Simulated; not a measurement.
# CHAl (singlet): wB97M-V, B2PLYP, RKS PBE0 over a scan of the scale of all distances, 6-31G, part 3 of 3

Gaussian basis; 6-31G, all electrons in the functionals, frozen cores in the correlation of double hybrids and RPA. Earlier steps stand in the parts before.

### 15 B2PLYP, 1.731

in.yaml reads:

```yaml
crystal:
  periodic: [false, false, false]
  atoms:
    - {symbol: Al, position_ang: [0.000000, 0.000000, 0.191805]}
    - {symbol: C, position_ang: [0.000000, 0.000000, -3.137824]}
    - {symbol: H, position_ang: [0.000000, 0.000000, 2.946018]}
basis:
  gaussian: {orbitals: 6-31G}
magnetization: {spin_polarized: true, initial_magnetization: 0}
hamiltonian: {xc: {name: B2PLYP}}
correlation: {electrons: outside_noble_gas}
```

Started as:

```bash
$ dft run in.yaml --threads 1 --pin off --events-out ev --progress --plain --max-ram 2393MiB
```

The program printed, shortened:

```text
Functional definition: B2PLYP
  name "B2PLYP"
  cite "Grimme, J. Chem. Phys. 124, 034108 (2006) doi:10.1063/1.2148954"
  cite "Becke, Phys. Rev. A 38, 3098 (1988) doi:10.1103/PhysRevA.38.3098"
  cite "Lee, Yang & Parr, Phys. Rev. B 37, 785 (1988) doi:10.1103/PhysRevB.37.785"
[...]
297 factors; integrals over basis functions are off by at most 2.0e-4 eV
[...]
mean field -7633.40747164 eV, -280.5225504732 hartree, gradient 7.1e-8 eV, S^2 1.447366; 21 other end points of the search recorded, 0 dependent functions left out
6 core orbitals not correlated: weight in the atoms' cores, before any rotation towards them, 1.000 or more for the frozen orbitals, at most 0.000 for the correlated occupied ones
reference -7633.40761027 eV, -280.5225555678 hartree; 4, 4 occupied and 14, 14 virtual orbitals, 297 factors
second order -2.12537698 eV of doubles, -0.00000000 eV of singles
Total energy: -7633.98146205 eV, -280.5436442319 hartree
```

It took 8.5 s on 1 thread of Arm Neoverse V2, shared host.

From the report: ⟨S²⟩ of the determinant 1.447 (pure singlet: 0.00). The determinant is far from a pure spin state, so its energy mixes those of several spin states (harmless only where they are near-degenerate, as at dissociation).

From 1.000: +3.554 eV.

### 16 B2PLYP, 1.987

in.yaml reads:

```yaml
crystal:
  periodic: [false, false, false]
  atoms:
    - {symbol: Al, position_ang: [0.000000, 0.000000, 0.220172]}
    - {symbol: C, position_ang: [0.000000, 0.000000, -3.601881]}
    - {symbol: H, position_ang: [0.000000, 0.000000, 3.381709]}
basis:
  gaussian: {orbitals: 6-31G}
magnetization: {spin_polarized: true, initial_magnetization: 0}
hamiltonian: {xc: {name: B2PLYP}}
correlation: {electrons: outside_noble_gas}
```

The command is unchanged.

The program printed, shortened:

```text
Functional definition: B2PLYP
  name "B2PLYP"
  cite "Grimme, J. Chem. Phys. 124, 034108 (2006) doi:10.1063/1.2148954"
  cite "Becke, Phys. Rev. A 38, 3098 (1988) doi:10.1103/PhysRevA.38.3098"
  cite "Lee, Yang & Parr, Phys. Rev. B 37, 785 (1988) doi:10.1103/PhysRevB.37.785"
[...]
297 factors; integrals over basis functions are off by at most 3.0e-4 eV
[...]
mean field -7632.96653733 eV, -280.5063464364 hartree, gradient 2.1e-8 eV, S^2 2.004525; 23 other end points of the search recorded, 0 dependent functions left out
6 core orbitals not correlated: weight in the atoms' cores, before any rotation towards them, 1.000 or more for the frozen orbitals, at most 0.000 for the correlated occupied ones
reference -7632.96668757 eV, -280.5063519575 hartree; 4, 4 occupied and 14, 14 virtual orbitals, 297 factors
second order -1.48956478 eV of doubles, -0.00000000 eV of singles
Total energy: -7633.36887006 eV, -280.5211318914 hartree
```

It took 13 s on 1 thread of Arm Neoverse V2, shared host.

From the report: ⟨S²⟩ of the determinant 2.005 (pure singlet: 0.00). The determinant is far from a pure spin state, so its energy mixes those of several spin states (harmless only where they are near-degenerate, as at dissociation).

From 1.000: +4.166 eV.

### 17 B2PLYP, 2.409

in.yaml reads:

```yaml
crystal:
  periodic: [false, false, false]
  atoms:
    - {symbol: Al, position_ang: [0.000000, 0.000000, 0.266932]}
    - {symbol: C, position_ang: [0.000000, 0.000000, -4.366850]}
    - {symbol: H, position_ang: [0.000000, 0.000000, 4.099918]}
basis:
  gaussian: {orbitals: 6-31G}
magnetization: {spin_polarized: true, initial_magnetization: 0}
hamiltonian: {xc: {name: B2PLYP}}
correlation: {electrons: outside_noble_gas}
```

Same command.

The program printed, shortened:

```text
Functional definition: B2PLYP
  name "B2PLYP"
  cite "Grimme, J. Chem. Phys. 124, 034108 (2006) doi:10.1063/1.2148954"
  cite "Becke, Phys. Rev. A 38, 3098 (1988) doi:10.1103/PhysRevA.38.3098"
  cite "Lee, Yang & Parr, Phys. Rev. B 37, 785 (1988) doi:10.1103/PhysRevB.37.785"
[...]
298 factors; integrals over basis functions are off by at most 2.0e-4 eV
[...]
mean field -7632.90352199 eV, -280.5040306654 hartree, gradient 1.9e-9 eV, S^2 2.001600; 22 other end points of the search recorded, 0 dependent functions left out
6 core orbitals not correlated: weight in the atoms' cores, before any rotation towards them, 1.000 or more for the frozen orbitals, at most 0.000 for the correlated occupied ones
reference -7632.90368567 eV, -280.5040366805 hartree; 4, 4 occupied and 14, 14 virtual orbitals, 298 factors
second order -1.44565872 eV of doubles, -0.00000000 eV of singles
Total energy: -7633.29401353 eV, -280.5183809646 hartree
```

Run time: 13 s. Hardware: 1 thread of Arm Neoverse V2, shared host.

From the report: ⟨S²⟩ of the determinant 2.002 (pure singlet: 0.00). The determinant is far from a pure spin state, so its energy mixes those of several spin states (harmless only where they are near-degenerate, as at dissociation).

From 1.000: +4.241 eV.

### 18 RKS PBE0, 0.888

in.yaml reads:

```yaml
crystal:
  periodic: [false, false, false]
  atoms:
    - {symbol: Al, position_ang: [0.000000, 0.000000, 0.098396]}
    - {symbol: C, position_ang: [0.000000, 0.000000, -1.609698]}
    - {symbol: H, position_ang: [0.000000, 0.000000, 1.511302]}
basis:
  gaussian: {orbitals: 6-31G}
hamiltonian: {xc: {name: PBE0}}
```

Launched as before.

The program printed, shortened:

```text
Functional definition: PBE0
  name "PBE0"
  cite "Adamo & Barone, J. Chem. Phys. 110, 6158 (1999) doi:10.1063/1.478522"
  cite "Perdew, Burke & Ernzerhof, Phys. Rev. Lett. 77, 3865 (1996) doi:10.1103/PhysRevLett.77.3865"
  parent pbe
[...]
297 factors; integrals over basis functions are off by at most 1.0e-4 eV
[...]
mean field -7636.06680751 eV, -280.6202792639 hartree, gradient 2.4e-5 eV, S^2 0.000000; 1 other end points of the search recorded, 0 dependent functions left out
reference -7636.06683421 eV, -280.6202802451 hartree; 10, 10 occupied and 14, 14 virtual orbitals, 297 factors
Total energy: -7636.06683421 eV, -280.6202802451 hartree
```

Run time: 0.39 s. Hardware: 1 thread of Arm Neoverse V2, shared host.

### 19 RKS PBE0, 1.000

in.yaml reads:

```yaml
crystal:
  periodic: [false, false, false]
  atoms:
    - {symbol: Al, position_ang: [0.000000, 0.000000, 0.110806]}
    - {symbol: C, position_ang: [0.000000, 0.000000, -1.812723]}
    - {symbol: H, position_ang: [0.000000, 0.000000, 1.701917]}
basis:
  gaussian: {orbitals: 6-31G}
hamiltonian: {xc: {name: PBE0}}
```

Same command.

The program printed, shortened:

```text
Functional definition: PBE0
  name "PBE0"
  cite "Adamo & Barone, J. Chem. Phys. 110, 6158 (1999) doi:10.1063/1.478522"
  cite "Perdew, Burke & Ernzerhof, Phys. Rev. Lett. 77, 3865 (1996) doi:10.1103/PhysRevLett.77.3865"
  parent pbe
[...]
297 factors; integrals over basis functions are off by at most 1.3e-4 eV
[...]
mean field -7637.13951753 eV, -280.6597006301 hartree, gradient 2.7e-5 eV, S^2 0.000000; 0 other end points of the search recorded, 0 dependent functions left out
reference -7637.13954288 eV, -280.6597015616 hartree; 10, 10 occupied and 14, 14 virtual orbitals, 297 factors
Total energy: -7637.13954288 eV, -280.6597015616 hartree
```

Run time: 0.33 s. Hardware: 1 thread of Arm Neoverse V2, shared host.

### 20 RKS PBE0, 1.110

in.yaml reads:

```yaml
crystal:
  periodic: [false, false, false]
  atoms:
    - {symbol: Al, position_ang: [0.000000, 0.000000, -0.122995]}
    - {symbol: C, position_ang: [0.000000, 0.000000, 2.012123]}
    - {symbol: H, position_ang: [0.000000, 0.000000, -1.889128]}
basis:
  gaussian: {orbitals: 6-31G}
hamiltonian: {xc: {name: PBE0}}
```

The command is unchanged.

The program printed, shortened:

```text
Functional definition: PBE0
  name "PBE0"
  cite "Adamo & Barone, J. Chem. Phys. 110, 6158 (1999) doi:10.1063/1.478522"
  cite "Perdew, Burke & Ernzerhof, Phys. Rev. Lett. 77, 3865 (1996) doi:10.1103/PhysRevLett.77.3865"
  parent pbe
[...]
297 factors; integrals over basis functions are off by at most 1.3e-4 eV
[...]
mean field -7636.89183104 eV, -280.6505983194 hartree, gradient 8.8e-5 eV, S^2 0.000000; 0 other end points of the search recorded, 0 dependent functions left out
reference -7636.89185568 eV, -280.6505992250 hartree; 10, 10 occupied and 14, 14 virtual orbitals, 297 factors
Total energy: -7636.89185568 eV, -280.6505992250 hartree
```

Run time: 0.33 s. Hardware: 1 thread of Arm Neoverse V2, shared host.

From 1.000: +0.248 eV.

### 21 RKS PBE0, 1.308

in.yaml reads:

```yaml
crystal:
  periodic: [false, false, false]
  atoms:
    - {symbol: Al, position_ang: [0.000000, 0.000000, 0.144934]}
    - {symbol: C, position_ang: [0.000000, 0.000000, -2.371042]}
    - {symbol: H, position_ang: [0.000000, 0.000000, 2.226107]}
basis:
  gaussian: {orbitals: 6-31G}
hamiltonian: {xc: {name: PBE0}}
```

Same command.

The program printed, shortened:

```text
Functional definition: PBE0
  name "PBE0"
  cite "Adamo & Barone, J. Chem. Phys. 110, 6158 (1999) doi:10.1063/1.478522"
  cite "Perdew, Burke & Ernzerhof, Phys. Rev. Lett. 77, 3865 (1996) doi:10.1103/PhysRevLett.77.3865"
  parent pbe
[...]
297 factors; integrals over basis functions are off by at most 1.4e-4 eV
[...]
mean field -7635.41478444 eV, -280.5963178583 hartree, gradient 8.5e-5 eV, S^2 0.000000; 0 other end points of the search recorded, 0 dependent functions left out
reference -7635.41480953 eV, -280.5963187800 hartree; 10, 10 occupied and 14, 14 virtual orbitals, 297 factors
Total energy: -7635.41480953 eV, -280.5963187800 hartree
```

Wall time 0.33 s (1 thread of Arm Neoverse V2, shared host).

From 1.000: +1.725 eV.

### 22 RKS PBE0, 1.472

in.yaml reads:

```yaml
crystal:
  periodic: [false, false, false]
  atoms:
    - {symbol: Al, position_ang: [0.000000, 0.000000, 0.163106]}
    - {symbol: C, position_ang: [0.000000, 0.000000, -2.668328]}
    - {symbol: H, position_ang: [0.000000, 0.000000, 2.505222]}
basis:
  gaussian: {orbitals: 6-31G}
hamiltonian: {xc: {name: PBE0}}
```

Launched as before.

The program printed, shortened:

```text
Functional definition: PBE0
  name "PBE0"
  cite "Adamo & Barone, J. Chem. Phys. 110, 6158 (1999) doi:10.1063/1.478522"
  cite "Perdew, Burke & Ernzerhof, Phys. Rev. Lett. 77, 3865 (1996) doi:10.1103/PhysRevLett.77.3865"
  parent pbe
[...]
297 factors; integrals over basis functions are off by at most 1.5e-4 eV
[...]
mean field -7634.18961829 eV, -280.5512938327 hartree, gradient 6.6e-6 eV, S^2 0.000000; 1 other end points of the search recorded, 0 dependent functions left out
reference -7634.18964417 eV, -280.5512947838 hartree; 10, 10 occupied and 14, 14 virtual orbitals, 297 factors
Total energy: -7634.18964417 eV, -280.5512947838 hartree
```

It took 0.36 s on 1 thread of Arm Neoverse V2, shared host.

From 1.000: +2.950 eV.

### 23 RKS PBE0, 1.731

in.yaml reads:

```yaml
crystal:
  periodic: [false, false, false]
  atoms:
    - {symbol: Al, position_ang: [0.000000, 0.000000, 0.191805]}
    - {symbol: C, position_ang: [0.000000, 0.000000, -3.137824]}
    - {symbol: H, position_ang: [0.000000, 0.000000, 2.946018]}
basis:
  gaussian: {orbitals: 6-31G}
hamiltonian: {xc: {name: PBE0}}
```

The command is unchanged.

The program printed, shortened:

```text
Functional definition: PBE0
  name "PBE0"
  cite "Adamo & Barone, J. Chem. Phys. 110, 6158 (1999) doi:10.1063/1.478522"
  cite "Perdew, Burke & Ernzerhof, Phys. Rev. Lett. 77, 3865 (1996) doi:10.1103/PhysRevLett.77.3865"
  parent pbe
[...]
297 factors; integrals over basis functions are off by at most 2.0e-4 eV
[...]
mean field -7632.78915564 eV, -280.4998277794 hartree, gradient 2.3e-6 eV, S^2 0.000000; 4 other end points of the search recorded, 0 dependent functions left out
reference -7632.78918075 eV, -280.4998287023 hartree; 10, 10 occupied and 14, 14 virtual orbitals, 297 factors
Total energy: -7632.78918075 eV, -280.4998287023 hartree
```

Wall time 0.96 s (1 thread of Arm Neoverse V2, shared host).

From 1.000: +4.350 eV.

### 24 RKS PBE0, 1.987

in.yaml reads:

```yaml
crystal:
  periodic: [false, false, false]
  atoms:
    - {symbol: Al, position_ang: [0.000000, 0.000000, 0.220172]}
    - {symbol: C, position_ang: [0.000000, 0.000000, -3.601881]}
    - {symbol: H, position_ang: [0.000000, 0.000000, 3.381709]}
basis:
  gaussian: {orbitals: 6-31G}
hamiltonian: {xc: {name: PBE0}}
```

Launched as before.

The program printed, shortened:

```text
Functional definition: PBE0
  name "PBE0"
  cite "Adamo & Barone, J. Chem. Phys. 110, 6158 (1999) doi:10.1063/1.478522"
  cite "Perdew, Burke & Ernzerhof, Phys. Rev. Lett. 77, 3865 (1996) doi:10.1103/PhysRevLett.77.3865"
  parent pbe
[...]
297 factors; integrals over basis functions are off by at most 3.0e-4 eV
[...]
mean field -7631.86562281 eV, -280.4658885739 hartree, gradient 9.3e-6 eV, S^2 0.000000; 5 other end points of the search recorded, 0 dependent functions left out
reference -7631.86564784 eV, -280.4658894939 hartree; 10, 10 occupied and 14, 14 virtual orbitals, 297 factors
Total energy: -7631.86564784 eV, -280.4658894939 hartree
```

It took 1.1 s on 1 thread of Arm Neoverse V2, shared host.

From 1.000: +5.274 eV.

### 25 RKS PBE0, 2.409

in.yaml reads:

```yaml
crystal:
  periodic: [false, false, false]
  atoms:
    - {symbol: Al, position_ang: [0.000000, 0.000000, 0.266932]}
    - {symbol: C, position_ang: [0.000000, 0.000000, -4.366850]}
    - {symbol: H, position_ang: [0.000000, 0.000000, 4.099918]}
basis:
  gaussian: {orbitals: 6-31G}
hamiltonian: {xc: {name: PBE0}}
```

Same command.

The program printed, shortened:

```text
Functional definition: PBE0
  name "PBE0"
  cite "Adamo & Barone, J. Chem. Phys. 110, 6158 (1999) doi:10.1063/1.478522"
  cite "Perdew, Burke & Ernzerhof, Phys. Rev. Lett. 77, 3865 (1996) doi:10.1103/PhysRevLett.77.3865"
  parent pbe
[...]
298 factors; integrals over basis functions are off by at most 2.0e-4 eV
[...]
mean field -7630.87037258 eV, -280.4293138025 hartree, gradient 4.2e-6 eV, S^2 0.000000; 8 other end points of the search recorded, 0 dependent functions left out
reference -7630.87040071 eV, -280.4293148365 hartree; 10, 10 occupied and 14, 14 virtual orbitals, 298 factors
Total energy: -7630.87040071 eV, -280.4293148365 hartree
```

Wall time 1.1 s (1 thread of Arm Neoverse V2, shared host).

From 1.000: +6.269 eV.

### 26 Against the wave-function levels

The yardstick is full CI for this spin, exact in this basis with these frozen cores. It comes from earlier runs at the same points. Energies in eV, counted from 1.000; blanks weren't run or aren't comparable.

| level | 0.888 | 1.000 | 1.110 | 1.308 | 1.472 | 1.731 | 1.987 | 2.409 |
| --- | --- | --- | --- | --- | --- | --- | --- | --- |
| FCI | 1.279 | 0.000 | 0.021 | 1.106 | 2.065 | 2.946 |  |  |
| wB97M-V |  |  |  |  |  |  |  |  |
| B2PLYP |  |  |  |  |  |  |  |  |
| RKS PBE0 | 1.073 | 0.000 | 0.248 | 1.725 | 2.950 | 4.350 | 5.274 | 6.269 |

Largest miss and mean time a point (FCI took 31 s a point; shared hosts):

| level | largest miss (eV) | where | time a point |
| --- | --- | --- | --- |
| RKS PBE0 | +1.405 | 1.731 | 0.61 s |

### 27 Results

What follows sums up all 3 parts.

```
                                        quantity              value
span of the FCI curve (points where it is known)           2.946 eV
                          largest miss, RKS PBE0  +1.405 eV (1.731)
```

In words: Misses are known at 5 of 7 points at best, and only functionals with that many are ranked. RKS PBE0 strays by up to 1.405 eV, at 1.731. Functionals and the yardstick converge differently with the basis, so part of each miss in 6-31G is the basis.
